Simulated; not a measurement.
In HSE06 in a plane-wave PAW code, ZnTe in the zinc blende structure (F-43m) relaxes to a = 6.147 Å. Te has 4 nearest neighbours from 2.66 Å (tetrahedral); Zn has 4 nearest neighbours from 2.66 Å (tetrahedral).

It is gapped at this level: 2.16 eV (direct). The valence maximum lies at Γ and the conduction minimum at Γ.

An equation-of-state fit gives a bulk modulus of 47.5 GPa. Bader charges are Te -0.65, Zn +0.65 e.

Measured, for comparison: gap (eV) 2.43 [direct; static lattice; as given in Anna Miglio, Véronique Brousseau-Couture, Emile Godbout et al., npj Computational Materials (2020), arXiv:2011.12765] against 2.16 (no spin–orbit coupling); a (Å) 6.104 [room temperature; as given in Martin Albrecht, Beate Paulus, Hermann Stoll, Physical review. B, Condensed matter (1997), arXiv:cond-mat/9706128] against 6.147; B₀ (GPa) 51.0 [room temperature; as given in Determination of phase transition pressures of ZnTe under quasihydrostatic conditions, doi 10.1007/BF00998350 (1994)] against 47.5. The calculation is for a static lattice.

Symmetry was held in the HSE06 relaxation. The hybrid was solved on a coarse mesh, the path and, where they were found, the r²SCAN edge points; its band edges are the extreme levels among these. Spin–orbit coupling is left out wherever it is not named.

Potentials: the later of the program's two PAW sets.
